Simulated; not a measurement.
# CHBSi (triplet): PBE, BLYP, r2SCAN, B97M-V, PBE0, B3LYP over vertical spin and charge gaps, def2-QZVPP

How well do these functionals follow the top wave-function level for CHBSi (triplet) over vertical spin and charge gaps?

Method: def2-QZVPP, all electrons in the functionals; program: unnamed code, Gaussian basis.

Plan: PBE, BLYP, r2SCAN, B97M-V, PBE0, B3LYP, at charge 0, triplet; charge 0, singlet; charge 0, quintet; charge 1, doublet; charge 1, quartet.

2 further runs of the same task are left out: 2 set aside as unsound or not needed.

### Step 1. What is computed

The geometry is a PBE0/def2-TZVP stationary point (not a proven minimum).

4 atoms, charge 0, spin multiplicity 3.

Atoms are counted from 1 here; the program's logs count them from 0.

Bond lengths: B1–Si2 1.833 Å, B1–H4 1.178 Å, Si2–C3 1.800 Å. Angles: Si2–B1–H4 180.0°, B1–Si2–C3 180.0°.

No dispersion term is added; B97M-V holds VV10 nonlocal correlation. B3LYP takes the VWN-RPA correlation.

The geometry shown and the zero of energy belong to the point charge 0, triplet. The yardstick, UCCSD(T), and other wave-function levels (R restricted, U unrestricted, valence and pair active spaces) come from earlier runs.

### Step 2. PBE, charge 0, triplet

Contents of in.yaml:

```yaml
crystal:
  periodic: [false, false, false]
  atoms:
    - {symbol: B, position_ang: [0.000000, 0.000000, 1.071900]}
    - {symbol: Si, position_ang: [0.000000, 0.000000, -0.760700]}
    - {symbol: C, position_ang: [0.000000, 0.000000, -2.560900]}
    - {symbol: H, position_ang: [0.000000, 0.000000, 2.249700]}
basis:
  gaussian: {orbitals: "def2-QZVPP.json"}
magnetization: {spin_polarized: true, initial_magnetization: 2}
hamiltonian: {xc: {name: PBE}}
output: {orbitals: {seedname: orbitals}}
```

The run is started by

```console
$ dft run in.yaml --threads 1 --pin off --events-out ev --progress --plain --max-ram 2393MiB
```

Standard output, cut to the lines that bear on the results:

```text
Functional definition: PBE
  name "PBE"
  cite "Perdew, Burke & Ernzerhof, Phys. Rev. Lett. 77, 3865 (1996) doi:10.1103/PhysRevLett.77.3865"
  parent pbe
[...]
779 factors; their error is unknown
[...]
mean field -9593.14534513 eV, -352.5415889662 hartree, gradient 7.9e-6 eV, S^2 2.024037; 13 other end points of the search recorded, 0 dependent functions left out
reference -9593.14538847 eV, -352.5415905589 hartree; 14, 12 occupied and 200, 202 virtual orbitals, 779 factors
Total energy: -9593.14538847 eV, -352.5415905589 hartree
```

Run time: 21 s. Hardware: 1 thread of AMD EPYC 9R45, shared host; peak memory 0.54 GiB.

From the report: ⟨S²⟩ of the determinant 2.024 (pure triplet: 2.00).

### Step 3. PBE, charge 0, singlet

Edit in.yaml of step 2 so:

```diff
@@ -9,3 +9,3 @@
   gaussian: {orbitals: "def2-QZVPP.json"}
-magnetization: {spin_polarized: true, initial_magnetization: 2}
+magnetization: {spin_polarized: true, initial_magnetization: 0}
 hamiltonian: {xc: {name: PBE}}
```

Launched as before.

Standard output, cut to the lines that bear on the results:

```text
Functional definition: PBE
  name "PBE"
  cite "Perdew, Burke & Ernzerhof, Phys. Rev. Lett. 77, 3865 (1996) doi:10.1103/PhysRevLett.77.3865"
  parent pbe
[...]
779 factors; their error is unknown
[...]
mean field -9593.94863200 eV, -352.5711092141 hartree, gradient 3.2e-5 eV, S^2 0.623634; 13 other end points of the search recorded, 0 dependent functions left out
reference -9593.94867456 eV, -352.5711107780 hartree; 13, 13 occupied and 201, 201 virtual orbitals, 779 factors
Total energy: -9593.94867456 eV, -352.5711107780 hartree
```

Wall time 20 s (1 thread of AMD EPYC 9R45, shared host); peak memory 0.53 GiB.

From the report: ⟨S²⟩ of the determinant 0.624 (pure singlet: 0.00). The determinant is far from a pure spin state, so its energy mixes those of several spin states (harmless only where they are near-degenerate, as at dissociation).

From charge 0, triplet: -0.803 eV.

### Step 4. PBE, charge 0, quintet

Edit in.yaml of step 3 so:

```diff
@@ -9,3 +9,3 @@
   gaussian: {orbitals: "def2-QZVPP.json"}
-magnetization: {spin_polarized: true, initial_magnetization: 0}
+magnetization: {spin_polarized: true, initial_magnetization: 4}
 hamiltonian: {xc: {name: PBE}}
```

Launched as before.

Standard output, cut to the lines that bear on the results:

```text
Functional definition: PBE
  name "PBE"
  cite "Perdew, Burke & Ernzerhof, Phys. Rev. Lett. 77, 3865 (1996) doi:10.1103/PhysRevLett.77.3865"
  parent pbe
[...]
779 factors; their error is unknown
[...]
mean field -9592.41555306 eV, -352.5147696021 hartree, gradient 1.4e-5 eV, S^2 6.023305; 5 other end points of the search recorded, 0 dependent functions left out
reference -9592.41560139 eV, -352.5147713781 hartree; 15, 11 occupied and 199, 203 virtual orbitals, 779 factors
Total energy: -9592.41560139 eV, -352.5147713781 hartree
```

It took 8 s on 1 thread of AMD EPYC 9R45, shared host; peak memory 0.42 GiB.

From the report: ⟨S²⟩ of the determinant 6.023 (pure quintet: 6.00).

From charge 0, triplet: +0.730 eV.

### Step 5. PBE, charge 1, doublet

Edit in.yaml of step 4 so:

```diff
@@ -9,3 +9,4 @@
   gaussian: {orbitals: "def2-QZVPP.json"}
-magnetization: {spin_polarized: true, initial_magnetization: 4}
+total_charge: 1
+magnetization: {spin_polarized: true, initial_magnetization: 1}
 hamiltonian: {xc: {name: PBE}}
```

Launched as before.

Standard output, cut to the lines that bear on the results:

```text
Functional definition: PBE
  name "PBE"
  cite "Perdew, Burke & Ernzerhof, Phys. Rev. Lett. 77, 3865 (1996) doi:10.1103/PhysRevLett.77.3865"
  parent pbe
[...]
779 factors; their error is unknown
[...]
mean field -9584.55948788 eV, -352.2260645320 hartree, gradient 3.6e-6 eV, S^2 0.996217; 9 other end points of the search recorded, 0 dependent functions left out
reference -9584.55953165 eV, -352.2260661403 hartree; 13, 12 occupied and 201, 202 virtual orbitals, 779 factors
Total energy: -9584.55953165 eV, -352.2260661403 hartree
```

Wall time 25 s (1 thread of AMD EPYC 9R45, shared host); peak memory 0.56 GiB.

From the report: ⟨S²⟩ of the determinant 0.996 (pure doublet: 0.75).

From charge 0, triplet: +8.586 eV.

### Step 6. PBE, charge 1, quartet

Edit in.yaml of step 5 so:

```diff
@@ -10,3 +10,3 @@
 total_charge: 1
-magnetization: {spin_polarized: true, initial_magnetization: 1}
+magnetization: {spin_polarized: true, initial_magnetization: 3}
 hamiltonian: {xc: {name: PBE}}
```

Launched as before.

Standard output, cut to the lines that bear on the results:

```text
Functional definition: PBE
  name "PBE"
  cite "Perdew, Burke & Ernzerhof, Phys. Rev. Lett. 77, 3865 (1996) doi:10.1103/PhysRevLett.77.3865"
  parent pbe
[...]
779 factors; their error is unknown
[...]
mean field -9583.91939028 eV, -352.2025413791 hartree, gradient 1.9e-6 eV, S^2 3.769761; 12 other end points of the search recorded, 0 dependent functions left out
reference -9583.91943996 eV, -352.2025432046 hartree; 14, 11 occupied and 200, 203 virtual orbitals, 779 factors
Total energy: -9583.91943996 eV, -352.2025432046 hartree
```

Wall time 25 s (1 thread of AMD EPYC 9R45, shared host); peak memory 0.54 GiB.

From the report: ⟨S²⟩ of the determinant 3.770 (pure quartet: 3.75).

From charge 0, triplet: +9.226 eV.

### Step 7. BLYP, charge 0, triplet

Edit in.yaml of step 6 so:

```diff
@@ -9,5 +9,3 @@
   gaussian: {orbitals: "def2-QZVPP.json"}
-total_charge: 1
-magnetization: {spin_polarized: true, initial_magnetization: 3}
-hamiltonian: {xc: {name: PBE}}
-output: {orbitals: {seedname: orbitals}}
+magnetization: {spin_polarized: true, initial_magnetization: 2}
+hamiltonian: {xc: {name: BLYP}}
```

Launched as before.

Standard output, cut to the lines that bear on the results:

```text
Functional definition: BLYP
  name "BLYP"
  cite "Becke, Phys. Rev. A 38, 3098 (1988) doi:10.1103/PhysRevA.38.3098"
  cite "Lee, Yang & Parr, Phys. Rev. B 37, 785 (1988) doi:10.1103/PhysRevB.37.785"
[...]
779 factors; their error is unknown
[...]
mean field -9599.27737341 eV, -352.7669368491 hartree, gradient 9.4e-6 eV, S^2 2.017510; 15 other end points of the search recorded, 0 dependent functions left out
reference -9599.27767719 eV, -352.7669480125 hartree; 14, 12 occupied and 200, 202 virtual orbitals, 779 factors
Total energy: -9599.27767719 eV, -352.7669480125 hartree
```

It took 24 s on 1 thread of AMD EPYC 9R45, shared host; peak memory 0.54 GiB.

From the report: ⟨S²⟩ of the determinant 2.018 (pure triplet: 2.00).

### Step 8. BLYP, charge 0, singlet

Edit in.yaml of step 7 so:

```diff
@@ -9,3 +9,3 @@
   gaussian: {orbitals: "def2-QZVPP.json"}
-magnetization: {spin_polarized: true, initial_magnetization: 2}
+magnetization: {spin_polarized: true, initial_magnetization: 0}
 hamiltonian: {xc: {name: BLYP}}
```

Same command.

Standard output, cut to the lines that bear on the results:

```text
Functional definition: BLYP
  name "BLYP"
  cite "Becke, Phys. Rev. A 38, 3098 (1988) doi:10.1103/PhysRevA.38.3098"
  cite "Lee, Yang & Parr, Phys. Rev. B 37, 785 (1988) doi:10.1103/PhysRevB.37.785"
[...]
779 factors; their error is unknown
[...]
mean field -9600.11952628 eV, -352.7978853960 hartree, gradient 9.5e-6 eV, S^2 0.381413; 11 other end points of the search recorded, 0 dependent functions left out
reference -9600.11982742 eV, -352.7978964627 hartree; 13, 13 occupied and 201, 201 virtual orbitals, 779 factors
Total energy: -9600.11982742 eV, -352.7978964627 hartree
```

Wall time 19 s (1 thread of AMD EPYC 9R45, shared host); peak memory 0.52 GiB.

From the report: ⟨S²⟩ of the determinant 0.381 (pure singlet: 0.00).

From charge 0, triplet: -0.842 eV.

### Step 9. BLYP, charge 0, quintet

Edit in.yaml of step 8 so:

```diff
@@ -9,3 +9,3 @@
   gaussian: {orbitals: "def2-QZVPP.json"}
-magnetization: {spin_polarized: true, initial_magnetization: 0}
+magnetization: {spin_polarized: true, initial_magnetization: 4}
 hamiltonian: {xc: {name: BLYP}}
```

Same command.

Standard output, cut to the lines that bear on the results:

```text
Functional definition: BLYP
  name "BLYP"
  cite "Becke, Phys. Rev. A 38, 3098 (1988) doi:10.1103/PhysRevA.38.3098"
  cite "Lee, Yang & Parr, Phys. Rev. B 37, 785 (1988) doi:10.1103/PhysRevB.37.785"
[...]
779 factors; their error is unknown
[...]
mean field -9598.35550398 eV, -352.7330587722 hartree, gradient 1.9e-5 eV, S^2 6.015542; 5 other end points of the search recorded, 0 dependent functions left out
reference -9598.35581801 eV, -352.7330703125 hartree; 15, 11 occupied and 199, 203 virtual orbitals, 779 factors
Total energy: -9598.35581801 eV, -352.7330703125 hartree
```

Wall time 7.5 s (1 thread of AMD EPYC 9R45, shared host); peak memory 0.42 GiB.

From the report: ⟨S²⟩ of the determinant 6.016 (pure quintet: 6.00).

From charge 0, triplet: +0.922 eV.

### Step 10. BLYP, charge 1, doublet

Edit in.yaml of step 9 so:

```diff
@@ -9,3 +9,4 @@
   gaussian: {orbitals: "def2-QZVPP.json"}
-magnetization: {spin_polarized: true, initial_magnetization: 4}
+total_charge: 1
+magnetization: {spin_polarized: true, initial_magnetization: 1}
 hamiltonian: {xc: {name: BLYP}}
```

The command is unchanged.

Standard output, cut to the lines that bear on the results:

```text
Functional definition: BLYP
  name "BLYP"
  cite "Becke, Phys. Rev. A 38, 3098 (1988) doi:10.1103/PhysRevA.38.3098"
  cite "Lee, Yang & Parr, Phys. Rev. B 37, 785 (1988) doi:10.1103/PhysRevB.37.785"
[...]
779 factors; their error is unknown
[...]
mean field -9590.93474928 eV, -352.4603510669 hartree, gradient 7.0e-6 eV, S^2 0.906642; 11 other end points of the search recorded, 0 dependent functions left out
reference -9590.93505728 eV, -352.4603623856 hartree; 13, 12 occupied and 201, 202 virtual orbitals, 779 factors
Total energy: -9590.93505728 eV, -352.4603623856 hartree
```

Wall time 31 s (1 thread of AMD EPYC 9R45, shared host); peak memory 0.58 GiB.

From the report: ⟨S²⟩ of the determinant 0.907 (pure doublet: 0.75).

From charge 0, triplet: +8.343 eV.

### Step 11. BLYP, charge 1, quartet

Edit in.yaml of step 10 so:

```diff
@@ -10,3 +10,3 @@
 total_charge: 1
-magnetization: {spin_polarized: true, initial_magnetization: 1}
+magnetization: {spin_polarized: true, initial_magnetization: 3}
 hamiltonian: {xc: {name: BLYP}}
```

Launched as before.

Standard output, cut to the lines that bear on the results:

```text
Functional definition: BLYP
  name "BLYP"
  cite "Becke, Phys. Rev. A 38, 3098 (1988) doi:10.1103/PhysRevA.38.3098"
  cite "Lee, Yang & Parr, Phys. Rev. B 37, 785 (1988) doi:10.1103/PhysRevB.37.785"
[...]
779 factors; their error is unknown
[...]
mean field -9590.17593164 eV, -352.4324650332 hartree, gradient 2.4e-6 eV, S^2 3.762990; 12 other end points of the search recorded, 0 dependent functions left out
reference -9590.17625082 eV, -352.4324767626 hartree; 14, 11 occupied and 200, 203 virtual orbitals, 779 factors
Total energy: -9590.17625082 eV, -352.4324767626 hartree
```

Run time: 18 s. Hardware: 1 thread of AMD EPYC 9R45, shared host; peak memory 0.53 GiB.

From the report: ⟨S²⟩ of the determinant 3.763 (pure quartet: 3.75).

From charge 0, triplet: +9.101 eV.

### Step 12. r2SCAN, charge 0, triplet

Edit in.yaml of step 11 so:

```diff
@@ -9,4 +9,3 @@
   gaussian: {orbitals: "def2-QZVPP.json"}
-total_charge: 1
-magnetization: {spin_polarized: true, initial_magnetization: 3}
-hamiltonian: {xc: {name: BLYP}}
+magnetization: {spin_polarized: true, initial_magnetization: 2}
+hamiltonian: {xc: {name: r2SCAN}}
```

Launched as before.

Standard output, cut to the lines that bear on the results:

```text
Functional definition: r2SCAN
  name "r2SCAN"
  cite "Furness, Kaplan, Ning, Perdew & Sun, J. Phys. Chem. Lett. 11, 8208 (2020) doi:10.1021/acs.jpclett.0c02405"
  cite "Furness, Kaplan, Ning, Perdew & Sun, J. Phys. Chem. Lett. 11, 9248 (2020) doi:10.1021/acs.jpclett.0c03077"
  parent r2scan
[...]
779 factors; their error is unknown
[...]
mean field -9597.79809027 eV, -352.7125741964 hartree, gradient 2.0e-5 eV, S^2 2.359091; 8 other end points of the search recorded, 0 dependent functions left out
reference -9597.79810982 eV, -352.7125749148 hartree; 14, 12 occupied and 200, 202 virtual orbitals, 779 factors
Total energy: -9597.79810982 eV, -352.7125749148 hartree
```

Run time: 48 s. Hardware: 1 thread of AMD EPYC 9R45, shared host; peak memory 0.59 GiB.

From the report: ⟨S²⟩ of the determinant 2.359 (pure triplet: 2.00).

### Step 13. r2SCAN, charge 0, singlet

Edit in.yaml of step 12 so:

```diff
@@ -9,3 +9,3 @@
   gaussian: {orbitals: "def2-QZVPP.json"}
-magnetization: {spin_polarized: true, initial_magnetization: 2}
+magnetization: {spin_polarized: true, initial_magnetization: 0}
 hamiltonian: {xc: {name: r2SCAN}}
```

Same command.

Standard output, cut to the lines that bear on the results:

```text
Functional definition: r2SCAN
  name "r2SCAN"
  cite "Furness, Kaplan, Ning, Perdew & Sun, J. Phys. Chem. Lett. 11, 8208 (2020) doi:10.1021/acs.jpclett.0c02405"
  cite "Furness, Kaplan, Ning, Perdew & Sun, J. Phys. Chem. Lett. 11, 9248 (2020) doi:10.1021/acs.jpclett.0c03077"
  parent r2scan
[...]
779 factors; their error is unknown
[...]
mean field -9598.46674148 eV, -352.7371466749 hartree, gradient 4.7e-5 eV, S^2 1.065515; 9 other end points of the search recorded, 0 dependent functions left out
reference -9598.46676087 eV, -352.7371473875 hartree; 13, 13 occupied and 201, 201 virtual orbitals, 779 factors
Total energy: -9598.46676087 eV, -352.7371473875 hartree
```

Wall time 24 s (1 thread of AMD EPYC 9R45, shared host); peak memory 0.5 GiB.

From the report: ⟨S²⟩ of the determinant 1.066 (pure singlet: 0.00). The determinant is far from a pure spin state, so its energy mixes those of several spin states (harmless only where they are near-degenerate, as at dissociation).

From charge 0, triplet: -0.669 eV.

### Step 14. r2SCAN, charge 0, quintet

Edit in.yaml of step 13 so:

```diff
@@ -9,3 +9,3 @@
   gaussian: {orbitals: "def2-QZVPP.json"}
-magnetization: {spin_polarized: true, initial_magnetization: 0}
+magnetization: {spin_polarized: true, initial_magnetization: 4}
 hamiltonian: {xc: {name: r2SCAN}}
```

Same command.

Standard output, cut to the lines that bear on the results:

```text
Functional definition: r2SCAN
  name "r2SCAN"
  cite "Furness, Kaplan, Ning, Perdew & Sun, J. Phys. Chem. Lett. 11, 8208 (2020) doi:10.1021/acs.jpclett.0c02405"
  cite "Furness, Kaplan, Ning, Perdew & Sun, J. Phys. Chem. Lett. 11, 9248 (2020) doi:10.1021/acs.jpclett.0c03077"
  parent r2scan
[...]
779 factors; their error is unknown
[...]
mean field -9597.16270904 eV, -352.6892243665 hartree, gradient 2.3e-5 eV, S^2 6.048723; 6 other end points of the search recorded, 0 dependent functions left out
reference -9597.16272932 eV, -352.6892251119 hartree; 15, 11 occupied and 199, 203 virtual orbitals, 779 factors
Total energy: -9597.16272932 eV, -352.6892251119 hartree
```

Run time: 19 s. Hardware: 1 thread of AMD EPYC 9R45, shared host; peak memory 0.52 GiB.

From the report: ⟨S²⟩ of the determinant 6.049 (pure quintet: 6.00).

From charge 0, triplet: +0.635 eV.

### Step 15. r2SCAN, charge 1, doublet

Edit in.yaml of step 14 so:

```diff
@@ -9,3 +9,4 @@
   gaussian: {orbitals: "def2-QZVPP.json"}
-magnetization: {spin_polarized: true, initial_magnetization: 4}
+total_charge: 1
+magnetization: {spin_polarized: true, initial_magnetization: 1}
 hamiltonian: {xc: {name: r2SCAN}}
```

Launched as before.

Standard output, cut to the lines that bear on the results:

```text
Functional definition: r2SCAN
  name "r2SCAN"
  cite "Furness, Kaplan, Ning, Perdew & Sun, J. Phys. Chem. Lett. 11, 8208 (2020) doi:10.1021/acs.jpclett.0c02405"
  cite "Furness, Kaplan, Ning, Perdew & Sun, J. Phys. Chem. Lett. 11, 9248 (2020) doi:10.1021/acs.jpclett.0c03077"
  parent r2scan
[...]
779 factors; their error is unknown
[...]
mean field -9589.29404033 eV, -352.4000561252 hartree, gradient 3.0e-6 eV, S^2 2.114188; 16 other end points of the search recorded, 0 dependent functions left out
reference -9589.29405845 eV, -352.4000567912 hartree; 13, 12 occupied and 201, 202 virtual orbitals, 779 factors
Total energy: -9589.29405845 eV, -352.4000567912 hartree
```

Wall time 69 s (1 thread of AMD EPYC 9R45, shared host); peak memory 0.59 GiB.

From the report: ⟨S²⟩ of the determinant 2.114 (pure doublet: 0.75). The determinant is far from a pure spin state, so its energy mixes those of several spin states (harmless only where they are near-degenerate, as at dissociation).

From charge 0, triplet: +8.504 eV.

### Step 16. r2SCAN, charge 1, quartet

Edit in.yaml of step 15 so:

```diff
@@ -10,3 +10,3 @@
 total_charge: 1
-magnetization: {spin_polarized: true, initial_magnetization: 1}
+magnetization: {spin_polarized: true, initial_magnetization: 3}
 hamiltonian: {xc: {name: r2SCAN}}
```

Same command.

Standard output, cut to the lines that bear on the results:

```text
Functional definition: r2SCAN
  name "r2SCAN"
  cite "Furness, Kaplan, Ning, Perdew & Sun, J. Phys. Chem. Lett. 11, 8208 (2020) doi:10.1021/acs.jpclett.0c02405"
  cite "Furness, Kaplan, Ning, Perdew & Sun, J. Phys. Chem. Lett. 11, 9248 (2020) doi:10.1021/acs.jpclett.0c03077"
  parent r2scan
[...]
779 factors; their error is unknown
[...]
mean field -9588.74436689 eV, -352.3798559988 hartree, gradient 4.7e-5 eV, S^2 4.325932; 11 other end points of the search recorded, 0 dependent functions left out
reference -9588.74438503 eV, -352.3798566654 hartree; 14, 11 occupied and 200, 203 virtual orbitals, 779 factors
Total energy: -9588.74438503 eV, -352.3798566654 hartree
```

Run time: 40 s. Hardware: 1 thread of AMD EPYC 9R45, shared host; peak memory 0.6 GiB.

From the report: ⟨S²⟩ of the determinant 4.326 (pure quartet: 3.75). The determinant is far from a pure spin state, so its energy mixes those of several spin states (harmless only where they are near-degenerate, as at dissociation).

From charge 0, triplet: +9.054 eV.

### Step 17. B97M-V, charge 0, triplet

Edit in.yaml of step 16 so:

```diff
@@ -9,4 +9,3 @@
   gaussian: {orbitals: "def2-QZVPP.json"}
-total_charge: 1
-magnetization: {spin_polarized: true, initial_magnetization: 3}
-hamiltonian: {xc: {name: r2SCAN}}
+magnetization: {spin_polarized: true, initial_magnetization: 2}
+hamiltonian: {xc: {name: B97M-V}}
```

Same command.

Standard output, cut to the lines that bear on the results:

```text
Functional definition: B97M-V
  name "B97M-V"
  cite "Mardirossian & Head-Gordon, J. Chem. Phys. 142, 074111 (2015) doi:10.1063/1.4907719"
  cite "Becke, J. Chem. Phys. 107, 8554 (1997) doi:10.1063/1.475007"
  cite "Vydrov & Van Voorhis, J. Chem. Phys. 133, 244103 (2010) doi:10.1063/1.3521275"
  # Of w^i u^j: cxij and so on, Table III.
[...]
  gx(w, u) = cx00 + cx01*u + cx02*u^2 + (cx10 + cx11*u)*w
[...]
  gos(w, u) = cos00 + cos01*u + cos03*u^3 + cos10*w + cos32*w^3*u^2
[...]
      + integral(e_c_pw_mod_opposite_spin*gos(b97_w_opposite, b97_u_opposite)) + vv10(b, c)
779 factors; their error is unknown
[...]
mean field -9597.90727027 eV, -352.7165864870 hartree, gradient 1.1e-5 eV, S^2 2.085916; 12 other end points of the search recorded, 0 dependent functions left out
reference -9597.90733338 eV, -352.7165888065 hartree; 14, 12 occupied and 200, 202 virtual orbitals, 779 factors
Total energy: -9597.90733338 eV, -352.7165888065 hartree
```

It took 64 s on 1 thread of AMD EPYC 9R45, shared host; peak memory 0.68 GiB.

From the report: ⟨S²⟩ of the determinant 2.086 (pure triplet: 2.00).

### Step 18. B97M-V, charge 0, singlet

Edit in.yaml of step 17 so:

```diff
@@ -9,3 +9,3 @@
   gaussian: {orbitals: "def2-QZVPP.json"}
-magnetization: {spin_polarized: true, initial_magnetization: 2}
+magnetization: {spin_polarized: true, initial_magnetization: 0}
 hamiltonian: {xc: {name: B97M-V}}
```

Same command.

Standard output, cut to the lines that bear on the results:

```text
Functional definition: B97M-V
  name "B97M-V"
  cite "Mardirossian & Head-Gordon, J. Chem. Phys. 142, 074111 (2015) doi:10.1063/1.4907719"
  cite "Becke, J. Chem. Phys. 107, 8554 (1997) doi:10.1063/1.475007"
  cite "Vydrov & Van Voorhis, J. Chem. Phys. 133, 244103 (2010) doi:10.1063/1.3521275"
  # Of w^i u^j: cxij and so on, Table III.
[...]
  gx(w, u) = cx00 + cx01*u + cx02*u^2 + (cx10 + cx11*u)*w
[...]
  gos(w, u) = cos00 + cos01*u + cos03*u^3 + cos10*w + cos32*w^3*u^2
[...]
      + integral(e_c_pw_mod_opposite_spin*gos(b97_w_opposite, b97_u_opposite)) + vv10(b, c)
779 factors; their error is unknown
[...]
mean field -9598.68047757 eV, -352.7450013314 hartree, gradient 4.6e-5 eV, S^2 0.907417; 10 other end points of the search recorded, 0 dependent functions left out
reference -9598.68054061 eV, -352.7450036481 hartree; 13, 13 occupied and 201, 201 virtual orbitals, 779 factors
Total energy: -9598.68054061 eV, -352.7450036481 hartree
```

Run time: 54 s. Hardware: 1 thread of AMD EPYC 9R45, shared host; peak memory 0.63 GiB.

From the report: ⟨S²⟩ of the determinant 0.907 (pure singlet: 0.00). The determinant is far from a pure spin state, so its energy mixes those of several spin states (harmless only where they are near-degenerate, as at dissociation).

From charge 0, triplet: -0.773 eV.

(Continued in part 2 of 2.)
